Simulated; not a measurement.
Chalcopyrite AgGaS2: PBE at its full settings (plane-wave cutoff 520 eV, 8×8×8 k mesh, Fermi–Dirac smearing 0.01 eV, no spin polarisation, scalar-relativistic PAW data made under PBE) and at cheaper ones, in a cell of 8 atoms with Γ-centred meshes.

```
level and setting                              equilibrium lattice constant a (Å)  c axis length (Å)  bulk modulus B0 (GPa)
---------------------------------------------  ----------------------------------  -----------------  ---------------------
PBE                                                                5.774             10.622                   60.5
PBE (300 eV cutoff)                                                5.779             10.619                   60.2
PBE (Γ point alone)                                                6.231              8.148                   42.7
PBE (2×2×2 k mesh)                                                 5.783             10.594                   60.3
PBE (4×4×4 k mesh)                                                 5.774             10.621                   60.5
PBE (4×4×4 k mesh and 300 eV cutoff)                               5.780             10.615                   60.0
```

Largest shifts from the full settings: lattice constant a +7.91 % (PBE (Γ point alone)); lattice parameter c -23 % (PBE (Γ point alone)); bulk modulus -29 % (PBE (Γ point alone)), against a difference of -9.7 % of the full result from the reference 67 GPa (measured, temperature not stated, not corrected to a static lattice, sources range from 60.0 to 72.2; as tabulated in Toher et al. (2017), arXiv:1611.05714).

The program's density-functional and Hartree–Fock values are scalar-relativistic unless marked +SOC, with PAW data made under PBE.

Run with cheap settings on purpose, which may leave them unconverged: PBE (2×2×2 k mesh), PBE (300 eV cutoff), PBE (4×4×4 k mesh and 300 eV cutoff), PBE (4×4×4 k mesh), PBE (Γ point alone).

The program is a quantum-chemistry and plane-wave code.
